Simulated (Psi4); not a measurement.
# CH2Cl2 (dichloromethane) at HF/3-21G

Aim: the energy change on altering one bond length of CH2Cl2 (dichloromethane) at HF/3-21G, from 2 runs. 

The calculation is run with Psi4 1.11.

**The experiment to reproduce.**

NIST CCCBDB quotes, for the gas: dipole moment 1.6 D.

How close the calculation comes is told below.

### Step 1. The molecule

CH2Cl2: 5 atoms, total charge 0, spin state singlet. SMILES: `ClCCl`. The shape is that of a PBE0-D4/def2-TZVP optimisation.

Bond lengths: Cl1–C2 1.762 Å, C2–Cl3 1.762 Å, C2–H4 1.086 Å, C2–H5 1.086 Å. Angles: Cl1–C2–Cl3 112.9°, Cl1–C2–H4 108.1°, Cl1–C2–H5 108.1°, Cl3–C2–H4 108.1°, Cl3–C2–H5 108.1°, H4–C2–H5 111.4°.

### Step 2. The energy at HF/3-21G

input.in reads:

```
memory 2.2 GB

molecule mol {
  0 1
  Cl
  C 1 1.762328
  Cl 2 1.762332 1 112.89516
  H 2 1.08572 1 108.14232 3 119.60839
  H 2 1.085714 4 111.42011 1 -118.72019
  symmetry c1
  no_reorient
  no_com
}

set {
  basis 3-21G
  puream true
  e_convergence 1e-09
  d_convergence 1e-08
  scf_type pk
}

energy_value, wavefunction = energy('scf', return_wfn=True)
oeprop(wavefunction, 'QUADRUPOLE', 'MULLIKEN_CHARGES', 'WIBERG_LOWDIN_INDICES', title='SCF')
```

The run is started by

```
psi4 -i input.in -o input.out -n 1
```

input.out:

```text
[...]
  Running in c1 symmetry.
[...]
  Nuclear repulsion =  134.840205172746010
[...]
  Multiplicity = 1
[...]
  Nalpha       = 21
  Nbeta        = 21
[...]
    Number of basis functions: 39
[...]
   @RHF iter   1:  -953.34507944637016   -1.51324e-01   5.94619e-03 ADIIS/DIIS
[...]
   @RHF iter   9:  -953.38360661571460   -2.84217e-12   7.43367e-09 DIIS
[...]
    Orbital Energies [Eh]
    ---------------------
    Doubly Occupied:
       1A   -104.119746     2A   -104.119519     3A    -11.320723
       4A    -10.517241     5A    -10.516463     6A     -7.980810
       7A     -7.980742     8A     -7.975965     9A     -7.975815
      10A     -7.975813    11A     -7.975712    12A     -1.220025
      13A     -1.110555    14A     -0.905249    15A     -0.696926
      16A     -0.625736    17A     -0.585565    18A     -0.480328
      19A     -0.473323    20A     -0.453367    21A     -0.452258
[...]
  @RHF Final Energy:  -953.38360661571460
   => Energetics <=
    Nuclear Repulsion Energy =            134.8402051727460105
    One-Electron Energy =               -1585.5238554198153906
    Two-Electron Energy =                 497.3000436313548676
    Total Energy =                       -953.3836066157145979
[...]
 Multipole Moments:
 ------------------------------------------------------------------------------------
     Multipole            Electronic (a.u.)      Nuclear  (a.u.)        Total (a.u.)
 ------------------------------------------------------------------------------------
 L = 1.  Multiply by 2.5417464519 to convert [e a0] to [Debye]
 Dipole X            :         -0.0000088            0.0000106            0.0000018
 Dipole Y            :         -1.7324160            2.4712218            0.7388058
 Dipole Z            :         -1.1489482            1.6389198            0.4899716
 Magnitude           :                                                    0.8865135
 L = 2.  Multiply by 1.3450342976 to convert [e a0^2] to [Debye ang]
 Quadrupole XX       :        -29.4134942            5.7468309          -23.6666633
 Quadrupole XY       :         -0.0000353            0.0000362            0.0000009
[...]
  Mulliken Charges: (a.u.)
   Center  Symbol    Alpha    Beta     Spin     Total
       1    CL     8.45785  8.45785  0.00000  0.08430
       2     C     3.41009  3.41009  0.00000 -0.82018
       3    CL     8.45785  8.45785  0.00000  0.08429
       4     H     0.33710  0.33710  0.00000  0.32580
       5     H     0.33710  0.33710  0.00000  0.32580
   Total alpha = 21.00000, Total beta = 21.00000, Total charge = -0.00000
  Wiberg Bond Indices using Orthogonal Lowdin Orbitals:
[...]
```

Run time: 2 s. Hardware: 1 thread of Intel Xeon Platinum 8259CL at 2.50GHz (Skylake/Cascade Lake), shared host; peak memory 0.18 GiB.

### Step 3. The distorted shape: energy and gradient at HF/3-21G

ch2cl2.json reads:

```json
{
 "schema_name": "qcschema_input",
 "schema_version": 1,
 "molecule": {
  "schema_name": "qcschema_molecule",
  "schema_version": 2,
  "symbols": ["Cl", "C", "Cl", "H", "H"],
  "geometry": [3.43422763, -1.93173852, 1.4913454, 0.16152434, -1.44796863, 1.10873255, -0.89614592, 2.42725872, -1.8609267, -0.63956836, -3.13744048, 0.26406277, -0.64977288, -1.07707208, 2.95635558],
  "molecular_charge": 0,
  "molecular_multiplicity": 1,
  "fix_symmetry": "c1"
 },
 "driver": "gradient",
 "model": {
  "method": "scf",
  "basis": "3-21G"
 },
 "keywords": {
  "puream": true,
  "e_convergence": 1e-09,
  "d_convergence": 1e-08,
  "scf_type": "pk",
  "scf_properties": ["DIPOLE", "MAYER_INDICES", "QUADRUPOLE"]
 }
}
```

The run is started by

```
psi4 --qcschema ch2cl2.json -n 1 --memory 2200MB
```

stdout:

```text
[...]
  Running in c1 symmetry.
[...]
  Nuclear repulsion =  111.870639121437705
[...]
  Multiplicity = 1
[...]
  Nalpha       = 21
  Nbeta        = 21
[...]
    Number of basis functions: 39
[...]
   @RHF iter   1:  -953.19787716952965   -6.55256e-01   8.88870e-03 ADIIS/DIIS
[...]
   @RHF iter  13:  -953.29882074512000   -3.86535e-12   6.73942e-09 DIIS
[...]
    Orbital Energies [Eh]
    ---------------------
    Doubly Occupied:
       1A   -104.167286     2A   -104.080417     3A    -11.388244
       4A    -10.564348     5A    -10.466374     6A     -8.028044
       7A     -8.023239     8A     -8.022872     9A     -7.929520
      10A     -7.926981    11A     -7.926974    12A     -1.213951
      13A     -1.012011    14A     -0.953119    15A     -0.710467
      16A     -0.620685    17A     -0.546907    18A     -0.503665
      19A     -0.422301    20A     -0.422207    21A     -0.403990
[...]
  @RHF Final Energy:  -953.29882074512000
   => Energetics <=
    Nuclear Repulsion Energy =            111.8706391214377049
    One-Electron Energy =               -1539.6717140596283571
    Two-Electron Energy =                 474.5022541930705984
    Total Energy =                       -953.2988207451199969
[...]
 Multipole Moments:
 ------------------------------------------------------------------------------------
     Multipole            Electronic (a.u.)      Nuclear  (a.u.)        Total (a.u.)
 ------------------------------------------------------------------------------------
 L = 1.  Multiply by 2.5417464519 to convert [e a0] to [Debye]
 Dipole X            :          1.8115700           -1.8939730           -0.0824030
 Dipole Y            :          0.7589358           -2.3296167           -1.5706809
 Dipole Z            :         -0.5739328            1.7756367            1.2017039
 Magnitude           :                                                    1.9793739
 L = 2.  Multiply by 1.3450342976 to convert [e a0^2] to [Debye ang]
 Quadrupole XX       :       -197.0094076          171.5514694          -25.4579382
 Quadrupole XY       :        146.8161942         -143.7816276            3.0345666
[...]
  -Total Gradient:
     Atom            X                  Y                   Z
    ------   -----------------  -----------------  -----------------
       1       -0.018528490232    -0.008663772119     0.006559554611
       2        0.025840778148    -0.003063978977     0.002448793897
       3       -0.014442388644     0.055252267809    -0.042338485811
       4        0.003569276014    -0.022749120419     0.015377029060
       5        0.003560824707    -0.020775396286     0.017953108250
[...]
```

The result, in JSON:

```text
{
 "driver": "gradient",
 "model": {
  "method": "scf",
  "basis": "3-21G"
 },
 "success": true,
 "return_result": [-0.018528490231850755, -0.008663772118640403, 0.006559554611274818, 0.025840778148398885, -0.003063978976674625, 0.0024487938969627587, -0.01444238864400713, 0.055252267808855615, -0.04233848581147645, 0.0035692760138441304, -0.02274912041937399, 0.015377029060178599, 0.003560824706578633, -0.020775396286147055, 0.01795310825033869],
 "properties": {
  "calcinfo_nbasis": 39,
  "calcinfo_nmo": 39,
  "calcinfo_nalpha": 21,
  "calcinfo_nbeta": 21,
  "calcinfo_natom": 5,
  "nuclear_repulsion_energy": 111.8706391214377,
  "return_energy": -953.29882074512,
  "return_gradient": [-0.018528490231850755, -0.008663772118640403, 0.006559554611274818, 0.025840778148398885, -0.003063978976674625, 0.0024487938969627587, -0.01444238864400713, 0.055252267808855615, -0.04233848581147645, 0.0035692760138441304, -0.02274912041937399, 0.015377029060178599, 0.003560824706578633, -0.020775396286147055, 0.01795310825033869],
  "scf_one_electron_energy": -1539.6717140596284,
  "scf_two_electron_energy": 474.5022541930706,
  "scf_dipole_moment": [-0.08240297583251421, -1.5706809338438017, 1.201703924193005],
  "scf_total_energy": -953.29882074512,
  "scf_total_gradient": [-0.018528490231850755, -0.008663772118640403, 0.006559554611274818, 0.025840778148398885, -0.003063978976674625, 0.0024487938969627587, -0.01444238864400713, 0.055252267808855615, -0.04233848581147645, 0.0035692760138441304, -0.02274912041937399, 0.015377029060178599, 0.003560824706578633, -0.020775396286147055, 0.01795310825033869],
  "scf_iterations": 13
 }
}
```

Wall time 2.1 s (1 thread of Intel Xeon Platinum 8259CL at 2.50GHz (Skylake/Cascade Lake), shared host); peak memory 0.18 GiB.

### Step 4. What came out

At HF/3-21G:

```
                                                          quantity          value
                                         first shape: total energy  -953.38361 Eh
                                        first shape: dipole moment         2.25 D
                                          first shape: HOMO energy      -12.31 eV
                                          first shape: LUMO energy        4.24 eV
                                        first shape: HOMO–LUMO gap       16.55 eV
                                     distorted shape: total energy  -953.29882 Eh
                                    distorted shape: dipole moment         5.03 D
                                      distorted shape: HOMO energy      -10.99 eV
                                      distorted shape: LUMO energy       -1.06 eV
                                    distorted shape: HOMO–LUMO gap        9.94 eV
                         distorted shape: largest force on an atom     3.656 eV/Å
energy change with the C2–Cl3 bond stretched from 1.762 to 2.643 Å       2.307 eV
```

What this shows: One bond (distorted shape) is far stretched, which a spin-restricted single reference describes badly; a broken-symmetry solution may lie lower. With the C2–Cl3 bond stretched from 1.762 to 2.643 Å the energy rises by 2.31 eV (223 kJ/mol). The first shape isn't relaxed at this level, so the change isn't measured from a minimum. A restricted reference can't describe the breaking bond well at this length. The measured dipole moment is 1.60 D (NIST CCCBDB); the computed value is 0.65 D (41 %) too high.
